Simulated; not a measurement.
# SiH₂O (singlet): correlated methods under varied settings at a displaced geometry (v2)

What do other methods and options give for SiH₂O (singlet) at this geometry, and how long do they take?

Computed with an electronic-structure code, Gaussian basis. Level: the settings change from run to run.

23 further runs of the same task are left out: 8 for a known fault of the program, 7 that didn't finish, 8 set aside as unsound or not needed.

## 1. The system

The geometry is a PBE0/def2-TZVP stationary point (not a proven minimum) with its atoms shifted at random (size 0.100 Å).

4 atoms, charge 0, spin multiplicity 1.

Atoms are counted from 1 here; the program's logs count them from 0.

Bond lengths: Si1–O2 1.513 Å, Si1–H3 1.470 Å, Si1–H4 1.564 Å. Angles: O2–Si1–H3 123.6°, O2–Si1–H4 123.1°, H3–Si1–H4 112.2°.

## 2. CCSD(T) on RHF/cc-pVDZ

in.yaml

```yaml
crystal:
  periodic: [false, false, false]
  atoms:
    - {symbol: Si, position_ang: [0.059262, -0.000646, 0.485123]}
    - {symbol: O, position_ang: [-0.105612, 0.007728, -1.019082]}
    - {symbol: H, position_ang: [-0.028992, 1.206213, 1.320226]}
    - {symbol: H, position_ang: [0.054117, -1.310875, 1.338440]}
basis:
  gaussian: {orbitals: cc-pVDZ, point_charges: [{charge: -1.00, position_ang: [4.859, -0.659, 0.303]}]}
magnetization: {spin_polarized: false}
correlation: {method: ccsd_t, electrons: valence}
scf: {lower_state_search: off}
```

Command:

```sh
$ dft run in.yaml --threads 1 --pin off --events-out ev --progress --plain --max-ram 2393MiB
```

Log, shortened:

```text
Functional definition: HF
  name "HF"
  cite "Fock, Z. Phys. 61, 126 (1930) doi:10.1007/BF01340294"
  parent pbe
[...]
397 factors; integrals over basis functions are off by at most 1.3e-3 eV
[...]
mean field -9930.28543988 eV, -364.9312589263 hartree, gradient 3.0e-6 eV, S^2 0.000000; 0 other end points of the search recorded, 0 dependent functions left out
6 core orbitals not correlated: weight in the atoms' cores, before any rotation towards them, 1.000 or more for the frozen orbitals, at most 0.000 for the correlated occupied ones
reference -9930.28543988 eV, -364.9312589263 hartree; 6, 6 occupied and 30, 30 virtual orbitals, 397 factors
second order -7.86909856 eV of doubles, -0.00000000 eV of singles
cycle   1  -7.83264384 eV  change    3.6e-2 eV  update   1.1e-1
[...]
cycle  10  -8.26553054 eV  change    1.2e-5 eV  update   1.3e-5
perturbative correction -0.26106722 eV, -0.0095940434 hartree
Total energy: -9938.81203764 eV, -365.2446056145 hartree
Checks for a lower state left out: stability, starts, cluster_reference, orbital_swaps, neighbouring_geometries, increment
```

Wall time 0.46 s (1 thread of Intel Xeon Platinum 8259CL at 2.50GHz, shared host).

From the report: correlation -8.5266 eV; T1 0.025; largest double amplitude 0.08.

## 3. HF/def2-mTZVP

in.yaml

```yaml
crystal:
  periodic: [false, false, false]
  atoms:
    - {symbol: Si, position_ang: [0.059262, -0.000646, 0.485123]}
    - {symbol: O, position_ang: [-0.105612, 0.007728, -1.019082]}
    - {symbol: H, position_ang: [-0.028992, 1.206213, 1.320226]}
    - {symbol: H, position_ang: [0.054117, -1.310875, 1.338440]}
basis:
  gaussian: {orbitals: def2-mTZVP, point_charges: [{charge: 0.50, position_ang: [4.148, 0.890, 0.185]}]}
magnetization: {spin_polarized: true, initial_magnetization: 0}
hamiltonian: {xc: hf}
scf: {lower_state_search: off}
output: {orbitals: {seedname: orbitals}}
```

The command is unchanged.

Log:

```text
Functional definition: HF
  name "HF"
  cite "Fock, Z. Phys. 61, 126 (1930) doi:10.1007/BF01340294"
  parent pbe
  exchange = exact_x
  correlation = 0
these checks for a lower state are left out or cut short: stability, starts, cluster_reference, orbital_swaps, neighbouring_geometries, increment
465 factors; integrals over basis functions are off by at most 8.6e-4 eV
mean field evaluation 1: about -9926.4503 eV, gradient 3.3e1 eV
mean field evaluation 2: about -9926.4710 eV, gradient 3.3e1 eV
mean field evaluation 4: about -9930.9729 eV, gradient 1.9e0 eV
mean field evaluation 8: about -9931.0109 eV, gradient 1.6e-1 eV
mean field -9931.01156934 eV, -364.9579436917 hartree, gradient 5.9e-6 eV, S^2 0.000000; 0 other end points of the search recorded, 0 dependent functions left out
reference -9931.01156934 eV, -364.9579436917 hartree; 12, 12 occupied and 40, 40 virtual orbitals, 465 factors
Total energy: -9931.01156934 eV, -364.9579436917 hartree
Checks for a lower state left out: stability, starts, cluster_reference, orbital_swaps, neighbouring_geometries, increment
```

It took 0.42 s on 1 thread of Intel Xeon Platinum 8259CL at 2.50GHz, shared host.

From the report: ⟨S²⟩ of the determinant 0.000 (pure singlet: 0.00).

## 4. BCCD(T)/6-31G

in.yaml

```yaml
crystal:
  periodic: [false, false, false]
  atoms:
    - {symbol: Si, position_ang: [0.059262, -0.000646, 0.485123]}
    - {symbol: O, position_ang: [-0.105612, 0.007728, -1.019082]}
    - {symbol: H, position_ang: [-0.028992, 1.206213, 1.320226]}
    - {symbol: H, position_ang: [0.054117, -1.310875, 1.338440]}
basis:
  gaussian: {orbitals: 6-31G}
magnetization: {spin_polarized: true, initial_magnetization: 0}
hamiltonian: {xc: {name: B3LYP}}
correlation: {method: bccd_t, electrons: all, diis_vectors: 2}
scf: {omitted_lower_state_checks: [cluster_reference]}
```

Launched as before.

Log, shortened:

```text
Functional definition: B3LYP
  name "B3LYP"
  cite "Stephens, Devlin, Chabalowski & Frisch, J. Phys. Chem. 98, 11623 (1994) doi:10.1021/j100096a001"
  cite "Becke, Phys. Rev. A 38, 3098 (1988) doi:10.1103/PhysRevA.38.3098"
  cite "Lee, Yang & Parr, Phys. Rev. B 37, 785 (1988) doi:10.1103/PhysRevB.37.785"
  cite "Vosko, Wilk & Nusair, Can. J. Phys. 58, 1200 (1980) doi:10.1139/p80-159"
[...]
280 factors; integrals over basis functions are off by at most 2.1e-4 eV
[...]
mean field -9954.31895370 eV, -365.8144742688 hartree, gradient 8.4e-7 eV, S^2 0.000000; 1 other end points of the search recorded, 0 dependent functions left out
reference -9926.43834857 eV, -364.7898809283 hartree; 12, 12 occupied and 14, 14 virtual orbitals, 280 factors
second order -6.16355701 eV of doubles, -0.37291026 eV of singles
cycle   1  -5.52125097 eV  change    9.9e-1 eV  update   1.5e-1
[...]
cycle  13  -6.11831720 eV  change   -1.6e-5 eV  update   9.5e-6
perturbative correction -0.24245599 eV, -0.0089100933 hartree
Total energy: -9932.79912176 eV, -365.0236350314 hartree
Checks for a lower state left out: cluster_reference
```

Run time: 2 s. Hardware: 1 thread of Intel Xeon Platinum 8259CL at 2.50GHz, shared host.

From the report: ⟨S²⟩ of the determinant 0.000 (pure singlet: 0.00); correlation -6.3608 eV; largest double amplitude 0.12.

## 5. CASCI(6,5)/6-31G

in.yaml

```yaml
crystal:
  periodic: [false, false, false]
  atoms:
    - {symbol: Si, position_ang: [0.059262, -0.000646, 0.485123]}
    - {symbol: O, position_ang: [-0.105612, 0.007728, -1.019082]}
    - {symbol: H, position_ang: [-0.028992, 1.206213, 1.320226]}
    - {symbol: H, position_ang: [0.054117, -1.310875, 1.338440]}
basis:
  gaussian: {orbitals: 6-31G, fitting: {mean_field: def2-universal-jkfit}}
correlation: {active_space: {window: {electrons: 6, orbitals: 5}, fixed_orbitals: true, states: [{multiplicity: 1, weights: [1, 1, 0.5, 0.5]}, {multiplicity: 3, weights: [1]}]}}
```

Launched as before.

Log:

```text
Functional definition: HF
  name "HF"
  cite "Fock, Z. Phys. 61, 126 (1930) doi:10.1007/BF01340294"
  parent pbe
  exchange = exact_x
  correlation = 0
241 factors; integrals over basis functions are off by at most 9.6e-2 eV
mean field evaluation 1: about -9922.3197 eV, gradient 4.4e1 eV
mean field evaluation 2: about -9921.7070 eV, gradient 5.1e1 eV
mean field evaluation 4: about -9926.8372 eV, gradient 6.8e-1 eV
mean field -9926.84275557 eV, -364.8047426115 hartree, gradient 2.1e-6 eV, S^2 0.000000; 0 other end points of the search recorded, 0 dependent functions left out
reference -9926.84275557 eV, -364.8047426115 hartree; 12, 12 occupied and 14, 14 virtual orbitals, 241 factors
state -9927.39447858 eV, -364.8250180581 hartree
state -9922.43182370 eV, -364.6426438552 hartree
state -9920.98613196 eV, -364.5895156634 hartree
state -9920.24383506 eV, -364.5622367556 hartree
state -9922.96885981 eV, -364.6623795683 hartree
Total energy: -9923.35253640 eV, -364.6764794228 hartree
```

Run time: 0.12 s. Hardware: 1 thread of Intel Xeon Platinum 8259CL at 2.50GHz, shared host.

From the report: 100 determinants; active occupations (of the averaged states) 1.86, 1.75, 1.61, 0.76, 0.03.

## 6. CCSD(T) on UHF/cc-pVDZ

in.yaml

```yaml
crystal:
  periodic: [false, false, false]
  atoms:
    - {symbol: Si, position_ang: [0.059262, -0.000646, 0.485123]}
    - {symbol: O, position_ang: [-0.105612, 0.007728, -1.019082]}
    - {symbol: H, position_ang: [-0.028992, 1.206213, 1.320226]}
    - {symbol: H, position_ang: [0.054117, -1.310875, 1.338440]}
basis:
  gaussian: {orbitals: cc-pVDZ}
magnetization: {spin_polarized: true, initial_magnetization: 0}
correlation: {method: ccsd_t, electrons: outside_noble_gas}
scf: {lower_state_search: off}
output: {forces: true}
```

Same command.

Log, shortened:

```text
Functional definition: HF
  name "HF"
  cite "Fock, Z. Phys. 61, 126 (1930) doi:10.1007/BF01340294"
  parent pbe
[...]
397 factors; integrals over basis functions are off by at most 1.3e-3 eV
[...]
mean field -9930.03940385 eV, -364.9222172689 hartree, gradient 6.6e-6 eV, S^2 0.000000; 0 other end points of the search recorded, 0 dependent functions left out
6 core orbitals not correlated: weight in the atoms' cores, before any rotation towards them, 1.000 or more for the frozen orbitals, at most 0.000 for the correlated occupied ones
reference -9930.03940385 eV, -364.9222172689 hartree; 6, 6 occupied and 30, 30 virtual orbitals, 397 factors
second order -7.90990010 eV of doubles, -0.00000000 eV of singles
cycle   1  -7.86012260 eV  change    5.0e-2 eV  update   1.2e-1
[...]
cycle  14  -8.30183527 eV  change   -2.3e-7 eV  update   4.1e-7
perturbative correction -0.26808320 eV, -0.0098518758 hartree
[...]
Total energy: -9938.60932232 eV, -365.2371559638 hartree
Atom 0 at     0.059262    -0.000646     0.485123 Å, force    -0.313572    -1.293809     3.021860 eV/Å
Atom 1 at    -0.105612     0.007728    -1.019082 Å, force    -0.073386     0.030043    -2.795680 eV/Å
Atom 2 at    -0.028992     1.206213     1.320226 Å, force     0.186969     0.307372     0.299817 eV/Å
Atom 3 at     0.054117    -1.310875     1.338440 Å, force     0.199989     0.956394    -0.525997 eV/Å
Dipole moment:     0.103597     0.022876     0.637963 e Å
Checks for a lower state left out: starts, cluster_reference, orbital_swaps, neighbouring_geometries, increment
```

Wall time 3.5 s (1 thread of Intel Xeon Platinum 8259CL at 2.50GHz, shared host).

From the report: ⟨S²⟩ of the determinant 0.000 (pure singlet: 0.00); correlation -8.5699 eV; T1 0.025; largest double amplitude 0.09.

## 7. BCCD on RHF/6-31G*

in.yaml

```yaml
crystal:
  periodic: [false, false, false]
  atoms:
    - {symbol: Si, position_ang: [0.059262, -0.000646, 0.485123]}
    - {symbol: O, position_ang: [-0.105612, 0.007728, -1.019082]}
    - {symbol: H, position_ang: [-0.028992, 1.206213, 1.320226]}
    - {symbol: H, position_ang: [0.054117, -1.310875, 1.338440]}
basis:
  gaussian: {orbitals: "6-31G*", point_charges: [{charge: -1.00, position_ang: [4.246, 0.524, -0.721]}]}
magnetization: {spin_polarized: false}
correlation: {method: bccd, electrons: valence}
accuracy: high
```

Same command.

Log, shortened:

```text
Functional definition: HF
  name "HF"
  cite "Fock, Z. Phys. 61, 126 (1930) doi:10.1007/BF01340294"
  parent pbe
[...]
731 factors; integrals over basis functions are off by at most 3.2e-9 eV
[...]
mean field -9929.88876289 eV, -364.9166813158 hartree, gradient 1.2e-8 eV, S^2 0.000000; 0 other end points of the search recorded, 0 dependent functions left out
6 core orbitals not correlated: weight in the atoms' cores, before any rotation towards them, 1.000 or more for the frozen orbitals, at most 0.000 for the correlated occupied ones
reference -9929.88876289 eV, -364.9166813158 hartree; 6, 6 occupied and 26, 26 virtual orbitals, 731 factors
second order -7.30959251 eV of doubles, -0.00000000 eV of singles
cycle   1  -7.18105613 eV  change    1.3e-1 eV  update   1.1e-1
[...]
cycle  24  -7.57462821 eV  change  -2.1e-11 eV  update   1.2e-9
Total energy: -9937.46339110 eV, -365.1950437681 hartree
```

Wall time 1.2 s (1 thread of Intel Xeon Platinum 8259CL at 2.50GHz, shared host).

From the report: correlation -7.5746 eV; largest double amplitude 0.09.

## 8. CCSD(T) on UHF/cc-pVDZ

in.yaml

```yaml
crystal:
  periodic: [false, false, false]
  atoms:
    - {symbol: Si, position_ang: [0.059262, -0.000646, 0.485123]}
    - {symbol: O, position_ang: [-0.105612, 0.007728, -1.019082]}
    - {symbol: H, position_ang: [-0.028992, 1.206213, 1.320226]}
    - {symbol: H, position_ang: [0.054117, -1.310875, 1.338440]}
basis:
  gaussian: {orbitals: cc-pVDZ}
magnetization: {spin_polarized: true, initial_magnetization: 0}
correlation: {method: ccsd_t, electrons: outside_noble_gas}
accuracy: high
```

Launched as before.

Log, shortened:

```text
Functional definition: HF
  name "HF"
  cite "Fock, Z. Phys. 61, 126 (1930) doi:10.1007/BF01340294"
  parent pbe
[...]
872 factors; integrals over basis functions are off by at most 3.4e-9 eV
[...]
mean field -9930.03952689 eV, -364.9222217908 hartree, gradient 9.7e-8 eV, S^2 0.000000; 5 other end points of the search recorded, 0 dependent functions left out
determinant -9930.03952689 eV, -364.9222217908 hartree, with singles and doubles -9938.34093539 eV, -365.2272929261 hartree
determinant -9927.47824732 eV, -364.8280965025 hartree, with singles and doubles -9934.47388109 eV, -365.0851813019 hartree
6 core orbitals not correlated: weight in the atoms' cores, before any rotation towards them, 1.000 or more for the frozen orbitals, at most 0.000 for the correlated occupied ones
reference -9930.03952689 eV, -364.9222217908 hartree; 6, 6 occupied and 30, 30 virtual orbitals, 872 factors
second order -7.90993951 eV of doubles, -0.00000000 eV of singles
cycle   1  -8.30174655 eV  change   -3.4e-4 eV  update   9.9e-4
[...]
cycle  20  -8.30183253 eV  change   3.6e-10 eV  update   1.1e-9
perturbative correction -0.26808329 eV, -0.0098518790 hartree
Total energy: -9938.60944271 eV, -365.2371603882 hartree
```

Run time: 4 s. Hardware: 1 thread of Intel Xeon Platinum 8259CL at 2.50GHz, shared host.

From the report: ⟨S²⟩ of the determinant 0.000 (pure singlet: 0.00); correlation -8.5699 eV; T1 0.025; largest double amplitude 0.09.

## 9. CISD/cc-pVDZ

Edit in.yaml of step 8 so:

```diff
@@ -8,5 +8,4 @@
 basis:
-  gaussian: {orbitals: cc-pVDZ}
-magnetization: {spin_polarized: true, initial_magnetization: 0}
-correlation: {method: ccsd_t, electrons: outside_noble_gas}
-accuracy: high
+  gaussian: {orbitals: cc-pVDZ, fitting: {mean_field: def2-universal-jkfit}}
+correlation: {active_space: {ras: {orbitals: [6, 0, 30], electrons: 12, max_holes: 2, max_particles: 2}, fixed_orbitals: true}}
+output: {forces: true}
```

Same command.

Log, shortened:

```text
Functional definition: HF
  name "HF"
  cite "Fock, Z. Phys. 61, 126 (1930) doi:10.1007/BF01340294"
  parent pbe
[...]
241 factors; integrals over basis functions are off by at most 3.9e-1 eV
[...]
mean field -9930.03876389 eV, -364.9221937511 hartree, gradient 2.4e-6 eV, S^2 0.000000; 0 other end points of the search recorded, 0 dependent functions left out
reference -9930.03876389 eV, -364.9221937511 hartree; 12, 12 occupied and 30, 30 virtual orbitals, 241 factors
state -9937.66766867 eV, -365.2025508306 hartree
[...]
Total energy: -9937.66766867 eV, -365.2025508306 hartree
Atom 0 at     0.059262    -0.000646     0.485123 Å, force    -0.492662    -1.314927     2.239134 eV/Å
Atom 1 at    -0.105612     0.007728    -1.019082 Å, force     0.054862     0.023828    -1.839997 eV/Å
Atom 2 at    -0.028992     1.206213     1.320226 Å, force     0.217369     0.185907     0.220468 eV/Å
Atom 3 at     0.054117    -1.310875     1.338440 Å, force     0.220431     1.105191    -0.619604 eV/Å
Dipole moment:     0.116643     0.023181     0.707112 e Å
```

It took 2 s on 1 thread of Intel Xeon Platinum 8259CL at 2.50GHz, shared host.

From the report: 45,811 determinants.

## 10. MP2 on RHF/6-31G*

in.yaml

```yaml
crystal:
  periodic: [false, false, false]
  atoms:
    - {symbol: Si, position_ang: [0.059262, -0.000646, 0.485123]}
    - {symbol: O, position_ang: [-0.105612, 0.007728, -1.019082]}
    - {symbol: H, position_ang: [-0.028992, 1.206213, 1.320226]}
    - {symbol: H, position_ang: [0.054117, -1.310875, 1.338440]}
basis:
  gaussian: {orbitals: "6-31G*", fitting: {mean_field: def2-universal-jkfit}}
magnetization: {spin_polarized: false}
correlation: {method: mp2, electrons: all}
scf: {lower_state_search: off}
output: {forces: true}
```

Launched as before.

Log, shortened:

```text
Functional definition: HF
  name "HF"
  cite "Fock, Z. Phys. 61, 126 (1930) doi:10.1007/BF01340294"
  parent pbe
[...]
241 factors; integrals over basis functions are off by at most 9.6e-2 eV
[...]
mean field -9929.69552269 eV, -364.9095798695 hartree, gradient 1.9e-6 eV, S^2 0.000000; 0 other end points of the search recorded, 0 dependent functions left out
reference -9929.69552269 eV, -364.9095798695 hartree; 12, 12 occupied and 26, 26 virtual orbitals, 241 factors
second order -7.69181354 eV of doubles, -0.00000000 eV of singles
[...]
Total energy: -9937.38733623 eV, -365.1922488033 hartree
Atom 0 at     0.059262    -0.000646     0.485123 Å, force    -0.470752    -1.342987     2.311887 eV/Å
Atom 1 at    -0.105612     0.007728    -1.019082 Å, force     0.044220     0.028211    -1.869548 eV/Å
Atom 2 at    -0.028992     1.206213     1.320226 Å, force     0.211409     0.179686     0.203531 eV/Å
Atom 3 at     0.054117    -1.310875     1.338440 Å, force     0.215123     1.135090    -0.645869 eV/Å
Dipole moment:     0.112760     0.026840     0.676570 e Å
Checks for a lower state left out: starts, cluster_reference, orbital_swaps, neighbouring_geometries, increment
```

It took 0.24 s on 1 thread of Intel Xeon Platinum 8259CL at 2.50GHz, shared host.

## 11. The runs in one table

Where basis and cores are those of an earlier RCCSDT(Q)/cc-pVDZ run (-9938.6669 eV), and the state is the same kind, the miss against it is given.

```tsv
level	correlated	functions	energy (eV)	from RCCSDT(Q) (meV)	time
CCSD(T) on RHF/cc-pVDZ (beside a point charge)	valence	42	-9938.8120		0.46 s
HF/def2-mTZVP (beside a point charge)		52	-9931.0116		0.42 s
BCCD(T)/6-31G (on B3LYP orbitals)	all	26	-9932.7991		2 s
CASCI(6,5)/6-31G (mean of several states)		26	-9923.3525		0.12 s
CCSD(T) on UHF/cc-pVDZ	outside noble gas	42	-9938.6093	57.6	3.5 s
BCCD on RHF/6-31G* (beside a point charge)	valence	38	-9937.4634		1.2 s
CCSD(T) on UHF/cc-pVDZ	outside noble gas	42	-9938.6094	57.5	4 s
CISD/cc-pVDZ	valence	42	-9937.6677		2 s
MP2 on RHF/6-31G*	all	38	-9937.3873		0.24 s
```

## 12. Summary of results

```
quantity                                              value
    runs                                                  9
quickest  CASCI(6,5)/6-31G (mean of several states), 0.12 s
 slowest                        CCSD(T) on UHF/cc-pVDZ, 4 s
```

What this shows: Total energies in different bases, with other cores or another treatment of relativity can't be set against each other. CCSD(T) on UHF/cc-pVDZ took 34 times as long as CASCI(6,5)/6-31G (mean of several states); the jobs differ in more than the method. Among the correlated runs with a miss given, it spans +57 to +58 meV.
